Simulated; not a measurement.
# HO+ (singlet): one geometry, many settings at distance O1–H2 = 1.133 Å

Aim: run HO+ (singlet) at one geometry under a spread of methods and options, and see what each costs and gives.

Program: an electronic-structure code, Gaussian basis. Level of theory: the settings change from run to run. These are calculated values, not measurements.

30 further runs of the same task are left out: 2 for a known fault of the program, 18 that didn't finish, 10 set aside as unsound or not needed.

**1. What is computed**

The geometry derives from a PBE0/def2-TZVP stationary point (not a proven minimum). One bond is set to the value named and the two fragments are kept rigid.

2 atoms, charge 1, spin multiplicity 1.

Atoms are counted from 1 here; the program's logs count them from 0.

Bond lengths: O1–H2 1.133 Å.

**2. BCCD on RHF/6-31++G****

Input file in.yaml:

```yaml
crystal:
  periodic: [false, false, false]
  atoms:
    - {symbol: O, position_ang: [0.000000, 0.000000, 0.000000]}
    - {symbol: H, position_ang: [0.000000, 0.000000, 1.133000]}
basis:
  gaussian: {orbitals: "6-31++G**"}
total_charge: 1
magnetization: {spin_polarized: false}
correlation: {method: bccd, electrons: all}
```

Started as:

```console
$ dft run in.yaml --threads 1 --pin off --events-out ev --progress --plain --max-ram 2393MiB
```

Standard output (excerpt; [...] marks lines left out):

```text
Functional definition: HF
  name "HF"
  cite "Fock, Z. Phys. 61, 126 (1930) doi:10.1007/BF01340294"
  parent pbe
[...]
224 factors; integrals over basis functions are off by at most 1.2e-3 eV
[...]
mean field -2036.19589000 eV, -74.8288187742 hartree, gradient 6.7e-6 eV, S^2 0.000000; 2 other end points of the search recorded, 0 dependent functions left out; unrestricted orbitals would lower it
unrestricted determinant -2038.76895886 eV, -74.9233773109 hartree, S^2 1.0065
reference -2036.19589000 eV, -74.8288187742 hartree; 4, 4 occupied and 21, 21 virtual orbitals, 224 factors
second order -3.36637603 eV of doubles, -0.00000000 eV of singles
cycle   1  -3.82412605 eV  change   -4.6e-1 eV  update   5.2e-2
[...]
cycle  13  -4.32918122 eV  change   -6.9e-7 eV  update   1.9e-6
Total energy: -2040.52507122 eV, -74.9879132498 hartree
```

It took 0.3 s on 1 thread of Arm Neoverse V1, shared host.

From the report: correlation -4.3292 eV; largest double amplitude 0.43.

**3. CCSDT on RHF/aug-cc-pVDZ**

in.yaml: that of step 2 with these lines changed.

```diff
@@ -6,5 +6,6 @@
 basis:
-  gaussian: {orbitals: "6-31++G**"}
+  gaussian: {orbitals: aug-cc-pVDZ}
 total_charge: 1
 magnetization: {spin_polarized: false}
-correlation: {method: bccd, electrons: all}
+correlation: {method: ccsdt, electrons: all, diis_vectors: 12}
+scf: {lower_state_search: off}
```

Same command.

Standard output (excerpt; [...] marks lines left out):

```text
Functional definition: HF
  name "HF"
  cite "Fock, Z. Phys. 61, 126 (1930) doi:10.1007/BF01340294"
  parent pbe
[...]
487 factors; integrals over basis functions are off by at most 1.3e-7 eV
[...]
mean field -2036.48727468 eV, -74.8395269638 hartree, gradient 1.1e-6 eV, S^2 0.000000; 0 other end points of the search recorded, 0 dependent functions left out
reference -2036.48727468 eV, -74.8395269638 hartree; 4, 4 occupied and 28, 28 virtual orbitals, 487 factors
second order -3.66603336 eV of doubles, -0.00000000 eV of singles
cycle   1  -4.13961476 eV  change   -4.7e-1 eV  update   5.5e-2
[...]
cycle  22  -5.13314054 eV  change   -2.7e-7 eV  update   9.5e-8
WARN: these amplitudes may be one of several solutions (largest doubles amplitude 0.95, level shift 0.00 eV)
Total energy: -2041.62041522 eV, -75.0281663995 hartree
Checks for a lower state left out: stability, starts, cluster_reference, orbital_swaps, neighbouring_geometries, increment
```

Run time: 1.7 s. Hardware: 1 thread of Arm Neoverse V1, shared host.

From the report: correlation -5.1331 eV; T1 0.008; largest double amplitude 0.95. The report flags that the cluster equations may have other roots.

**4. MRCISD+Q(6,6)/aug-cc-pVDZ**

in.yaml: that of step 3 with these lines changed.

```diff
@@ -8,4 +8,2 @@
 total_charge: 1
-magnetization: {spin_polarized: false}
-correlation: {method: ccsdt, electrons: all, diis_vectors: 12}
-scf: {lower_state_search: off}
+correlation: {method: fic_mrcisd_q, electrons: all, active_space: {window: {electrons: 6, orbitals: 6}}}
```

Same command.

Standard output (excerpt; [...] marks lines left out):

```text
Functional definition: HF
  name "HF"
  cite "Fock, Z. Phys. 61, 126 (1930) doi:10.1007/BF01340294"
  parent pbe
[...]
304 factors; integrals over basis functions are off by at most 1.4e-3 eV
[...]
mean field -2036.48727552 eV, -74.8395269949 hartree, gradient 1.2e-6 eV, S^2 0.000000; 2 other end points of the search recorded, 0 dependent functions left out; unrestricted orbitals would lower it
reference -2036.48727552 eV, -74.8395269949 hartree; 4, 4 occupied and 28, 28 virtual orbitals, 304 factors
state -2039.01464596 eV, -74.9324061452 hartree
contracted CI cycle   1: correlation 0.00000000 eV, 0.0000000000 hartree, residual 1.85e1 eV
contracted CI cycle   2: correlation -2.47207288 eV, -0.0908470026 hartree, residual 3.17e0 eV
contracted CI cycle   3: correlation -2.54813158 eV, -0.0936421084 hartree, residual 5.58e-1 eV
contracted CI cycle   4: correlation -2.55121954 eV, -0.0937555889 hartree, residual 1.34e-1 eV
contracted CI cycle   5: correlation -2.55135625 eV, -0.0937606128 hartree, residual 2.82e-2 eV
contracted CI cycle   6: correlation -2.55136184 eV, -0.0937608183 hartree, residual 5.63e-3 eV
contracted CI cycle   7: correlation -2.55136207 eV, -0.0937608267 hartree, residual 1.05e-3 eV
state -2039.01464596 eV, -74.9324061452 hartree; corrected -2041.62981779 eV, -75.0285119375 hartree
Total energy: -2041.62981779 eV, -75.0285119375 hartree
```

Run time: 1.7 s. Hardware: 1 thread of Arm Neoverse V1, shared host.

From the report: 208 determinants; active occupations 1.99, 1.97, 1.00, 1.00, 0.03, 0.01.

**5. CCSDT on UHF/6-31G**

Input file in.yaml:

```yaml
crystal:
  periodic: [false, false, false]
  atoms:
    - {symbol: O, position_ang: [0.000000, 0.000000, 0.000000]}
    - {symbol: H, position_ang: [0.000000, 0.000000, 1.133000]}
basis:
  gaussian: {orbitals: 6-31G}
total_charge: 1
magnetization: {spin_polarized: true, initial_magnetization: 0}
correlation: {method: ccsdt, electrons: outside_noble_gas}
output: {forces: true}
```

Same command.

Standard output (excerpt; [...] marks lines left out):

```text
Functional definition: HF
  name "HF"
  cite "Fock, Z. Phys. 61, 126 (1930) doi:10.1007/BF01340294"
  parent pbe
[...]
165 factors; integrals over basis functions are off by at most 2.3e-8 eV
[...]
mean field -2037.92657624 eV, -74.8924203206 hartree, gradient 4.5e-6 eV, S^2 1.000000; 9 other end points of the search recorded, 0 dependent functions left out
determinant -2037.92657624 eV, -74.8924203206 hartree, with singles and doubles -2040.65659755 eV, -74.9927467533 hartree
determinant -2035.57320138 eV, -74.8059353896 hartree, with singles and doubles -2038.23432183 eV, -74.9037297624 hartree
determinant -2034.89654481 eV, -74.7810687194 hartree, with singles and doubles -2037.20977426 eV, -74.8660783336 hartree
1 core orbitals not correlated: weight in the atoms' cores, before any rotation towards them, 1.000 or more for the frozen orbitals, at most 0.000 for the correlated occupied ones
reference -2037.92657624 eV, -74.8924203206 hartree; 3, 3 occupied and 7, 7 virtual orbitals, 165 factors
second order -1.68183956 eV of doubles, -0.00000000 eV of singles
cycle   1  -1.92932405 eV  change   -2.5e-1 eV  update   4.5e-2
[...]
cycle  20  -3.30333285 eV  change    1.8e-7 eV  update   1.3e-7
WARN: the results are in doubt because among natural orbitals full CI differs from the method by +2.546 eV
[...]
Total energy: -2041.22990909 eV, -75.0138155636 hartree
Atom 0 at     0.000000     0.000000     0.000000 Å, force     0.000000     0.000000     1.736364 eV/Å
Atom 1 at     0.000000     0.000000     1.133000 Å, force     0.000000     0.000000    -1.736364 eV/Å
Dipole moment:     0.000000     0.000000     0.523928 e Å
In doubt: among natural orbitals full CI differs from the method by +2.546 eV
```

It took 1 s on 1 thread of Arm Neoverse V1, shared host.

From the report: ⟨S²⟩ of the determinant 1.000 (pure singlet: 0.00); correlation -3.3033 eV; T1 0.011; largest double amplitude 0.97. The determinant is far from a pure spin state, so its energy mixes those of several spin states (harmless only where they are near-degenerate, as at dissociation). Mind the lines of doubt at the end of the log.

**6. CCSDT(Q)/B on RHF/cc-pVTZ**

Input file in.yaml:

```yaml
crystal:
  periodic: [false, false, false]
  atoms:
    - {symbol: O, position_ang: [0.000000, 0.000000, 0.000000]}
    - {symbol: H, position_ang: [0.000000, 0.000000, 1.133000]}
basis:
  gaussian: {orbitals: cc-pVTZ, fitting: {mean_field: def2-universal-jkfit}}
total_charge: 1
magnetization: {spin_polarized: false}
correlation: {method: ccsdt_q_b, electrons: valence}
```

The command is unchanged.

Standard output (excerpt; [...] marks lines left out):

```text
Functional definition: HF
  name "HF"
  cite "Fock, Z. Phys. 61, 126 (1930) doi:10.1007/BF01340294"
  parent pbe
[...]
95 factors; integrals over basis functions are off by at most 1.1e0 eV
[...]
mean field -2036.96585249 eV, -74.8571143740 hartree, gradient 8.7e-7 eV, S^2 0.000000; 2 other end points of the search recorded, 0 dependent functions left out; unrestricted orbitals would lower it
[...]
unrestricted determinant -2039.60164273 eV, -74.9539778785 hartree, S^2 1.0079
1 core orbitals not correlated: weight in the atoms' cores, before any rotation towards them, 1.000 or more for the frozen orbitals, at most 0.000 for the correlated occupied ones
reference -2036.96585249 eV, -74.8571143740 hartree; 3, 3 occupied and 40, 40 virtual orbitals, 95 factors
second order -4.59451342 eV of doubles, -0.00000000 eV of singles
cycle   1  -5.06206557 eV  change   -4.7e-1 eV  update   5.2e-2
[...]
cycle  20  -6.09390878 eV  change    7.4e-8 eV  update   3.6e-7
perturbative correction -0.03037240 eV, -0.0011161650 hartree
WARN: these amplitudes may be one of several solutions (largest doubles amplitude 0.95, level shift 0.00 eV)
Total energy: -2043.09013366 eV, -75.0821775559 hartree
```

It took 3.7 s on 1 thread of Arm Neoverse V1, shared host.

From the report: correlation -6.1243 eV; T1 0.009; largest double amplitude 0.95. The report flags that the cluster equations may have other roots.

**7. The runs in one table**

 † marks a result that the program doubts.

```
                      level         correlated  functions  energy (eV)   time
      BCCD on RHF/6-31++G**                all         25   -2040.5251  0.3 s
 CCSDT on RHF/aug-cc-pVDZ †                all         32   -2041.6204  1.7 s
  MRCISD+Q(6,6)/aug-cc-pVDZ                all         32   -2041.6298  1.7 s
       CCSDT on UHF/6-31G †  outside noble gas         11   -2041.2299    1 s
CCSDT(Q)/B on RHF/cc-pVTZ †            valence         44   -2043.0901  3.7 s
```

**8. Summary of results**

```
quantity                               value
    runs                                   5
quickest        BCCD on RHF/6-31++G**, 0.3 s
 slowest  CCSDT(Q)/B on RHF/cc-pVTZ †, 3.7 s
```

**Reading.** Total energies in different bases, with other cores or another treatment of relativity can't be set against each other. CCSDT(Q)/B on RHF/cc-pVTZ † took 12 times as long as BCCD on RHF/6-31++G**; the jobs differ in more than the method.
